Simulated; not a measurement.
**AlN₂H+ (doublet): trial inputs and their diagnosis**

2 inputs are run for AlN₂H+ (doublet) as typed; the log has to tell whether the result can be used and what must change.

Program: an electronic-structure code, Gaussian basis. Level of theory: the settings change from run to run. These are calculated values, not measurements.

21 further runs of the same task are left out: 1 for a known fault of the program, 9 that didn't finish, 11 set aside as unsound or not needed.

## 1. What is computed

The geometry is a PBE0/def2-TZVP stationary point (not a proven minimum) of the parent state, kept for this charge and spin.

4 atoms, charge 1, spin multiplicity 2.

Atoms are counted from 1 here; the program's logs count them from 0.

Bond lengths: N1–Al2 1.782 Å, Al2–N3 1.700 Å, N3–H4 1.013 Å. Angles: N1–Al2–N3 169.0°, Al2–N3–H4 128.2°.

## 2. Try 1

in.yaml reads:

```yaml
crystal:
  periodic: [false, false, false]
  atoms:
    - {symbol: N, position_ang: [0.000001, -0.146343, 2.357990]}
    - {symbol: Al, position_ang: [-0.000018, -0.038788, 0.578860]}
    - {symbol: N, position_ang: [-0.000004, -0.261109, -1.106120]}
    - {symbol: H, position_ang: [0.000020, 0.446240, -1.830730]}
basis:
  gaussian: {orbitals: STO-3G}
total_charge: 1
magnetization: {spin_polarized: false, initial_magnetization: 1}
correlation: {active_space: {window: {electrons: 3, orbitals: 3}, states: [{multiplicity: 2, irrep: 12, weights: [1]}]}}
```

Launch:

```sh
$ dft run in.yaml --threads 1 --pin off --events-out ev --progress --plain --max-ram 2393MiB
```

What it wrote:

```text
Functional definition: HF
  name "HF"
  cite "Fock, Z. Phys. 61, 126 (1930) doi:10.1007/BF01340294"
  parent pbe
  exchange = exact_x
  correlation = 0
338 factors; integrals over basis functions are off by at most 3.0e-8 eV
mean field evaluation 1: about -9419.9562 eV, gradient 4.8e1 eV
mean field evaluation 2: about -9419.9713 eV, gradient 4.8e1 eV
mean field evaluation 4: about -9427.8603 eV, gradient 2.6e1 eV
mean field evaluation 8: about -9434.3740 eV, gradient 8.1e0 eV
mean field evaluation 16: about -9434.7774 eV, gradient 8.6e-5 eV
mean field evaluation 32: about -9434.8444 eV, gradient 2.1e-1 eV
mean field evaluation 64: about -9434.7779 eV, gradient 3.2e-1 eV
mean field evaluation 96: about -9430.7604 eV, gradient 4.7e0 eV
mean field evaluation 128: about -9434.8570 eV, gradient 2.0e-2 eV
mean field evaluation 160: about -9432.0989 eV, gradient 4.4e-2 eV
mean field -9434.85586499 eV, -346.7245578635 hartree, gradient 1.6e-6 eV, S^2 0.750000; 11 other end points of the search recorded, 0 dependent functions left out
reference -9434.85586499 eV, -346.7245578635 hartree; 14, 13 occupied and 6, 7 virtual orbitals, 338 factors
WARN: the results are in doubt because the irreps are read in a subgroup of a group that the atoms nearly have; a symmetry tolerance of 3.5e-3 Å or symmetric places take that group, and one of 5.3e-6 Å keeps this one
Error: the irrep 12 is not accepted for these orbitals, which take A, or 1 to 1
```

It took 0.45 s on 1 thread of Arm Neoverse V2, shared host.

What is wrong: The run stopped with an error. The symmetry label isn't in the molecule's group. To mend it, name an irrep that the log lists.

## 3. Try 2

in.yaml reads:

```yaml
crystal:
  periodic: [false, false, false]
  atoms:
    - {symbol: N, position_ang: [0.000001, -0.146343, 2.357990]}
    - {symbol: Al, position_ang: [-0.000018, -0.038788, 0.578860]}
    - {symbol: N, position_ang: [-0.000004, -0.261109, -1.106120]}
    - {symbol: H, position_ang: [0.000020, 0.446240, -1.830730]}
basis:
  gaussian: {orbitals: cc-pVDZ}
total_charge: 1
correlation: {method: fic_mrcisd_q, electrons: outside_noble_gas, active_space: {window: {electrons: 3, orbitals: 3}}}
magnetization: {spin_polarized: true, initial_magnetization: 1}
```

Same command.

What it wrote:

```text
Error: invalid value for `correlation.active_space`: it starts from restricted Hartree–Fock orbitals; set hamiltonian.xc: hf without magnetization.spin_polarized
```

Wall time 0.03 s (1 thread of Arm Neoverse V2, shared host).

**Diagnosis.** The run was refused. An active space is asked on unrestricted orbitals. Fix: drop spin_polarized: true.

## 4. Summary

```
try                  level                ended                                              cause    time
  1     CASSCF(3,3)/STO-3G  stopped by an error   the symmetry label isn't in the molecule's group  0.45 s
  2  MRCISD+Q(3,3)/cc-pVDZ              refused  an active space is asked on unrestricted orbitals  0.03 s
```

1 stopped by an error, 1 refused.
